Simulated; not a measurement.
**Rock-salt MgSe: properties by level of theory**

Reference values: lattice constant a 5.46 Å (measured, room temperature, not corrected to a static lattice; as tabulated in Lucero et al. (2012), arXiv:1111.4515).

| level (code) | lattice constant a (Å) | bulk modulus B0 (GPa) | cohesive energy (eV/atom) | band gap (eV) | elastic constant C11 (GPa) | elastic constant C44 (GPa) |
|---|---|---|---|---|---|---|
| PBE | 5.508 | ? | ? | ? | 114 | 42.3 |
| PBEsol | 5.450 | ? | ? | 1.77 | 127 | ? |
| r²SCAN | 5.472 | 66.2 | ? | 2.49 | 125 | 48.4 |

Task: Complete the blanks.

Result: 
- PBE, bulk modulus B0 (GPa): 60.6
- PBE, cohesive energy (eV/atom): 3.30
- PBE, band gap (eV): 1.82
- PBEsol, bulk modulus B0 (GPa): 64.7
- PBEsol, cohesive energy (eV/atom): 3.62
- PBEsol, elastic constant C44 (GPa): 43.0
- r²SCAN, cohesive energy (eV/atom): 3.58

Computed values are for a static lattice. Spin–orbit coupling is included only where a level's name says +SOC; with heavier elements it mostly lowers gaps and can invert bands.  Band gaps are at the measured cell; all other values are at each level's own equilibrium cell. Cutoffs differ between the levels. The program's density-functional and Hartree–Fock values are scalar-relativistic unless marked +SOC, with PAW data made under PBE.

The program's density-functional and Hartree–Fock values are scalar-relativistic unless marked +SOC, with PAW data made under PBE.

Free atoms are spin-polarised, in the lowest state found; at levels without +SOC their spin–orbit coupling is left out.
